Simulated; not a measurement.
**BPN (doublet): RPA-PBE over a scan of the distance B1–N2, cc-pVDZ**

How well do these functionals follow the top wave-function level for BPN (doublet) over a scan of the distance B1–N2?

The runs use an electronic-structure code, Gaussian basis; cc-pVDZ, all electrons in the functionals, frozen cores in the correlation of double hybrids and RPA.

The runs, in order: RPA-PBE, at 1.110 Å; 1.236 Å; 1.357 Å; 1.464 Å; 1.687 Å; 1.858 Å; 2.193 Å; 2.558 Å; 2.975 Å; 3.604 Å; 4.509 Å.

24 further runs of the same task are left out: 7 for a known fault of the program, 1 for a mislabelled method, 11 that didn't finish, 5 set aside as unsound or not needed.

**1. The system**

The geometry derives from a PBE0/def2-TZVP stationary point (not a proven minimum). One bond is set to the value named and the two fragments are kept rigid.

3 atoms, charge 0, spin multiplicity 2.

Atoms are counted from 1 here; the program's logs count them from 0.

Bond lengths: B1–N2 1.357 Å, N2–P3 1.543 Å. Angles: B1–N2–P3 165.4°.

No dispersion term is added.

The geometry shown and the zero of energy belong to the point 1.357 Å. The yardstick, RCCSDT(Q), and other wave-function levels (R restricted, U unrestricted, valence and pair active spaces) come from earlier runs.

**2. RPA-PBE, 1.110 Å**

The input, in.yaml:

```yaml
crystal:
  periodic: [false, false, false]
  atoms:
    - {symbol: B, position_ang: [0.000000, -0.067150, 1.242636]}
    - {symbol: N, position_ang: [0.000000, 0.108226, 0.146578]}
    - {symbol: P, position_ang: [0.000000, -0.041076, -1.389214]}
basis:
  gaussian: {orbitals: cc-pVDZ}
magnetization: {spin_polarized: true, initial_magnetization: 1}
hamiltonian: {xc: {name: PBE}}
correlation: {method: rpa, electrons: outside_noble_gas}
```

The run is started by

```bash
$ dft run in.yaml --threads 1 --pin off --events-out ev --progress --plain --max-ram 2393MiB
```

Log:

```text
Functional definition: PBE
  name "PBE"
  cite "Perdew, Burke & Ernzerhof, Phys. Rev. Lett. 77, 3865 (1996) doi:10.1103/PhysRevLett.77.3865"
  parent pbe
  parameter kappa = 0.804
  parameter beta = 0.06672455060314922
  exchange = pbe_x(kappa = kappa, mu = beta*pi^2/3)
  correlation = pbe_c(beta = beta)
461 factors; integrals over basis functions are off by at most 1.2e-3 eV
mean field evaluation 1: about -11427.0301 eV, gradient 5.3e1 eV
mean field evaluation 2: about -11427.0278 eV, gradient 5.3e1 eV
mean field evaluation 4: about -11439.2490 eV, gradient 2.2e1 eV
mean field evaluation 8: about -11430.7287 eV, gradient 2.7e1 eV
mean field evaluation 16: about -11442.5168 eV, gradient 2.6e-1 eV
mean field evaluation 32: about -11440.8302 eV, gradient 9.5e0 eV
mean field evaluation 64: about -11442.5112 eV, gradient 2.0e-1 eV
mean field evaluation 96: about -11442.2564 eV, gradient 3.2e0 eV
mean field evaluation 128: about -11442.3986 eV, gradient 6.5e-1 eV
mean field evaluation 160: about -11442.4744 eV, gradient 3.3e-1 eV
mean field -11442.51788528 eV, -420.5047762670 hartree, gradient 2.7e-6 eV, S^2 1.629576; 10 other end points of the search recorded, 0 dependent functions left out
7 core orbitals not correlated: weight in the atoms' cores, before any rotation towards them, 1.000 or more for the frozen orbitals, at most 0.000 for the correlated occupied ones
reference -11420.62756673 eV, -419.7003218978 hartree; 7, 6 occupied and 32, 33 virtual orbitals, 461 factors
Total energy: -11433.74679945 eV, -420.1824448078 hartree
```

It took 20 s on 1 thread of Arm Neoverse N1, shared host.

From the report: ⟨S²⟩ of the determinant 1.630 (pure doublet: 0.75). The determinant is far from a pure spin state, so its energy mixes those of several spin states (harmless only where they are near-degenerate, as at dissociation).

**3. RPA-PBE, 1.236 Å**

The input, in.yaml:

```yaml
crystal:
  periodic: [false, false, false]
  atoms:
    - {symbol: B, position_ang: [0.000000, -0.080422, 1.325581]}
    - {symbol: N, position_ang: [0.000000, 0.114862, 0.105106]}
    - {symbol: P, position_ang: [0.000000, -0.034440, -1.430686]}
basis:
  gaussian: {orbitals: cc-pVDZ}
magnetization: {spin_polarized: true, initial_magnetization: 1}
hamiltonian: {xc: {name: PBE}}
correlation: {method: rpa, electrons: outside_noble_gas}
```

Same command.

Log:

```text
Functional definition: PBE
  name "PBE"
  cite "Perdew, Burke & Ernzerhof, Phys. Rev. Lett. 77, 3865 (1996) doi:10.1103/PhysRevLett.77.3865"
  parent pbe
  parameter kappa = 0.804
  parameter beta = 0.06672455060314922
  exchange = pbe_x(kappa = kappa, mu = beta*pi^2/3)
  correlation = pbe_c(beta = beta)
461 factors; integrals over basis functions are off by at most 1.2e-3 eV
mean field evaluation 1: about -11431.8889 eV, gradient 4.8e1 eV
mean field evaluation 2: about -11431.8845 eV, gradient 4.8e1 eV
mean field evaluation 4: about -11441.2992 eV, gradient 2.1e1 eV
mean field evaluation 8: about -11443.8441 eV, gradient 3.7e0 eV
mean field evaluation 16: about -11444.1825 eV, gradient 2.3e-1 eV
mean field evaluation 32: about -11443.7353 eV, gradient 4.6e0 eV
mean field evaluation 64: about -11443.7674 eV, gradient 1.1e-2 eV
mean field evaluation 96: about -11444.1293 eV, gradient 1.3e0 eV
mean field evaluation 128: about -11444.1142 eV, gradient 2.4e-1 eV
mean field evaluation 160: about -11444.1851 eV, gradient 2.5e-2 eV
mean field -11444.18557760 eV, -420.5660628293 hartree, gradient 7.1e-7 eV, S^2 1.409787; 11 other end points of the search recorded, 0 dependent functions left out
7 core orbitals not correlated: weight in the atoms' cores, before any rotation towards them, 1.000 or more for the frozen orbitals, at most 0.000 for the correlated occupied ones
reference -11421.53226481 eV, -419.7335689393 hartree; 7, 6 occupied and 32, 33 virtual orbitals, 461 factors
Total energy: -11435.60500223 eV, -420.2507325005 hartree
```

Wall time 21 s (1 thread of Arm Neoverse N1, shared host).

From the report: ⟨S²⟩ of the determinant 1.410 (pure doublet: 0.75). The determinant is far from a pure spin state, so its energy mixes those of several spin states (harmless only where they are near-degenerate, as at dissociation).

**4. RPA-PBE, 1.357 Å**

The input, in.yaml:

```yaml
crystal:
  periodic: [false, false, false]
  atoms:
    - {symbol: B, position_ang: [0.000000, -0.093128, 1.404990]}
    - {symbol: N, position_ang: [0.000000, 0.121215, 0.065401]}
    - {symbol: P, position_ang: [0.000000, -0.028087, -1.470391]}
basis:
  gaussian: {orbitals: cc-pVDZ}
magnetization: {spin_polarized: true, initial_magnetization: 1}
hamiltonian: {xc: {name: PBE}}
correlation: {method: rpa, electrons: outside_noble_gas}
```

Same command.

Log:

```text
Functional definition: PBE
  name "PBE"
  cite "Perdew, Burke & Ernzerhof, Phys. Rev. Lett. 77, 3865 (1996) doi:10.1103/PhysRevLett.77.3865"
  parent pbe
  parameter kappa = 0.804
  parameter beta = 0.06672455060314922
  exchange = pbe_x(kappa = kappa, mu = beta*pi^2/3)
  correlation = pbe_c(beta = beta)
461 factors; integrals over basis functions are off by at most 1.0e-3 eV
mean field evaluation 1: about -11434.3224 eV, gradient 4.5e1 eV
mean field evaluation 2: about -11434.3198 eV, gradient 4.5e1 eV
mean field evaluation 4: about -11443.2440 eV, gradient 1.2e1 eV
mean field evaluation 8: about -11440.3881 eV, gradient 2.0e1 eV
mean field evaluation 16: about -11444.5770 eV, gradient 8.9e-3 eV
mean field evaluation 32: about -11444.5403 eV, gradient 6.7e-4 eV
mean field evaluation 64: about -11444.4000 eV, gradient 1.4e-5 eV
mean field evaluation 96: about -11444.0047 eV, gradient 1.4e0 eV
mean field evaluation 128: about -11444.5765 eV, gradient 1.9e-1 eV
mean field -11444.57704660 eV, -420.5804490494 hartree, gradient 7.4e-7 eV, S^2 1.195725; 9 other end points of the search recorded, 0 dependent functions left out
7 core orbitals not correlated: weight in the atoms' cores, before any rotation towards them, 1.000 or more for the frozen orbitals, at most 0.000 for the correlated occupied ones
reference -11421.73739361 eV, -419.7411072836 hartree; 7, 6 occupied and 32, 33 virtual orbitals, 461 factors
Total energy: -11436.12869169 eV, -420.2699777331 hartree
```

Run time: 18 s. Hardware: 1 thread of Arm Neoverse N1, shared host.

From the report: ⟨S²⟩ of the determinant 1.196 (pure doublet: 0.75).

**5. RPA-PBE, 1.464 Å**

The input, in.yaml:

```yaml
crystal:
  periodic: [false, false, false]
  atoms:
    - {symbol: B, position_ang: [0.000000, -0.104438, 1.475672]}
    - {symbol: N, position_ang: [0.000000, 0.126870, 0.030060]}
    - {symbol: P, position_ang: [0.000000, -0.022432, -1.505732]}
basis:
  gaussian: {orbitals: cc-pVDZ}
magnetization: {spin_polarized: true, initial_magnetization: 1}
hamiltonian: {xc: {name: PBE}}
correlation: {method: rpa, electrons: outside_noble_gas}
```

Launched as before.

Log:

```text
Functional definition: PBE
  name "PBE"
  cite "Perdew, Burke & Ernzerhof, Phys. Rev. Lett. 77, 3865 (1996) doi:10.1103/PhysRevLett.77.3865"
  parent pbe
  parameter kappa = 0.804
  parameter beta = 0.06672455060314922
  exchange = pbe_x(kappa = kappa, mu = beta*pi^2/3)
  correlation = pbe_c(beta = beta)
461 factors; integrals over basis functions are off by at most 9.3e-4 eV
mean field evaluation 1: about -11435.3162 eV, gradient 4.4e1 eV
mean field evaluation 2: about -11435.3121 eV, gradient 4.4e1 eV
mean field evaluation 4: about -11443.4196 eV, gradient 1.2e1 eV
mean field evaluation 8: about -11444.4441 eV, gradient 5.3e-1 eV
mean field evaluation 16: about -11444.3449 eV, gradient 2.4e0 eV
mean field evaluation 32: about -11444.4407 eV, gradient 5.8e-1 eV
mean field evaluation 64: about -11444.2383 eV, gradient 3.3e0 eV
mean field evaluation 96: about -11444.4644 eV, gradient 2.4e-1 eV
mean field evaluation 128: about -11443.0646 eV, gradient 5.6e0 eV
mean field -11444.46792834 eV, -420.5764390275 hartree, gradient 1.6e-6 eV, S^2 0.966014; 10 other end points of the search recorded, 0 dependent functions left out
7 core orbitals not correlated: weight in the atoms' cores, before any rotation towards them, 1.000 or more for the frozen orbitals, at most 0.000 for the correlated occupied ones
reference -11421.63033612 eV, -419.7371729931 hartree; 7, 6 occupied and 32, 33 virtual orbitals, 461 factors
Total energy: -11436.16895462 eV, -420.2714573687 hartree
```

Wall time 18 s (1 thread of Arm Neoverse N1, shared host).

From the report: ⟨S²⟩ of the determinant 0.966 (pure doublet: 0.75).

From 1.357 Å: -40.3 meV.

**6. RPA-PBE, 1.687 Å**

The input, in.yaml:

```yaml
crystal:
  periodic: [false, false, false]
  atoms:
    - {symbol: B, position_ang: [0.000000, -0.127926, 1.622471]}
    - {symbol: N, position_ang: [0.000000, 0.138614, -0.043340]}
    - {symbol: P, position_ang: [0.000000, -0.010688, -1.579132]}
basis:
  gaussian: {orbitals: cc-pVDZ}
magnetization: {spin_polarized: true, initial_magnetization: 1}
hamiltonian: {xc: {name: PBE}}
correlation: {method: rpa, electrons: outside_noble_gas}
```

The command is unchanged.

Log:

```text
Functional definition: PBE
  name "PBE"
  cite "Perdew, Burke & Ernzerhof, Phys. Rev. Lett. 77, 3865 (1996) doi:10.1103/PhysRevLett.77.3865"
  parent pbe
  parameter kappa = 0.804
  parameter beta = 0.06672455060314922
  exchange = pbe_x(kappa = kappa, mu = beta*pi^2/3)
  correlation = pbe_c(beta = beta)
461 factors; integrals over basis functions are off by at most 9.3e-4 eV
mean field evaluation 1: about -11435.2284 eV, gradient 4.4e1 eV
mean field evaluation 2: about -11435.2253 eV, gradient 4.4e1 eV
mean field evaluation 4: about -11441.9681 eV, gradient 1.7e1 eV
mean field evaluation 8: about -11443.7738 eV, gradient 3.6e-1 eV
mean field evaluation 16: about -11443.7746 eV, gradient 1.6e-3 eV
mean field evaluation 32: about -11438.8266 eV, gradient 1.5e1 eV
mean field evaluation 64: about -11443.7643 eV, gradient 7.7e-2 eV
mean field evaluation 96: about -11443.7744 eV, gradient 1.1e-1 eV
mean field evaluation 128: about -11443.5263 eV, gradient 3.6e0 eV
mean field evaluation 160: about -11420.1177 eV, gradient 1.7e1 eV
mean field -11443.77459929 eV, -420.5509596549 hartree, gradient 2.8e-9 eV, S^2 0.754178; 10 other end points of the search recorded, 0 dependent functions left out
7 core orbitals not correlated: weight in the atoms' cores, before any rotation towards them, 1.000 or more for the frozen orbitals, at most 0.000 for the correlated occupied ones
reference -11420.62905005 eV, -419.7003764089 hartree; 7, 6 occupied and 32, 33 virtual orbitals, 461 factors
Total energy: -11435.66624329 eV, -420.2529830678 hartree
```

It took 19 s on 1 thread of Arm Neoverse N1, shared host.

From the report: ⟨S²⟩ of the determinant 0.754 (pure doublet: 0.75).

From 1.357 Å: +462.4 meV.

**7. RPA-PBE, 1.858 Å**

The input, in.yaml:

```yaml
crystal:
  periodic: [false, false, false]
  atoms:
    - {symbol: B, position_ang: [0.000000, -0.145938, 1.735039]}
    - {symbol: N, position_ang: [0.000000, 0.147620, -0.099624]}
    - {symbol: P, position_ang: [0.000000, -0.001682, -1.635416]}
basis:
  gaussian: {orbitals: cc-pVDZ}
magnetization: {spin_polarized: true, initial_magnetization: 1}
hamiltonian: {xc: {name: PBE}}
correlation: {method: rpa, electrons: outside_noble_gas}
```

Same command.

Log:

```text
Functional definition: PBE
  name "PBE"
  cite "Perdew, Burke & Ernzerhof, Phys. Rev. Lett. 77, 3865 (1996) doi:10.1103/PhysRevLett.77.3865"
  parent pbe
  parameter kappa = 0.804
  parameter beta = 0.06672455060314922
  exchange = pbe_x(kappa = kappa, mu = beta*pi^2/3)
  correlation = pbe_c(beta = beta)
461 factors; integrals over basis functions are off by at most 9.7e-4 eV
mean field evaluation 1: about -11434.0045 eV, gradient 4.6e1 eV
mean field evaluation 2: about -11434.0026 eV, gradient 4.6e1 eV
mean field evaluation 4: about -11440.8770 eV, gradient 2.0e1 eV
mean field evaluation 8: about -11443.1507 eV, gradient 6.5e-1 eV
mean field evaluation 16: about -11443.1544 eV, gradient 7.2e-4 eV
mean field evaluation 32: about -11443.0557 eV, gradient 2.9e0 eV
mean field evaluation 64: about -11440.3142 eV, gradient 3.4e0 eV
mean field evaluation 96: about -11440.8479 eV, gradient 7.4e0 eV
mean field evaluation 128: about -11443.1488 eV, gradient 1.3e-6 eV
mean field evaluation 160: about -11421.5227 eV, gradient 1.9e1 eV
mean field -11443.15440658 eV, -420.5281679932 hartree, gradient 1.1e-9 eV, S^2 0.754846; 10 other end points of the search recorded, 0 dependent functions left out
7 core orbitals not correlated: weight in the atoms' cores, before any rotation towards them, 1.000 or more for the frozen orbitals, at most 0.000 for the correlated occupied ones
reference -11419.67517956 eV, -419.6653223151 hartree; 7, 6 occupied and 32, 33 virtual orbitals, 461 factors
Total energy: -11435.08527574 eV, -420.2316329044 hartree
```

It took 24 s on 1 thread of Arm Neoverse N1, shared host.

From the report: ⟨S²⟩ of the determinant 0.755 (pure doublet: 0.75).

From 1.357 Å: +1043.4 meV.

(Continued in part 2 of 2.)
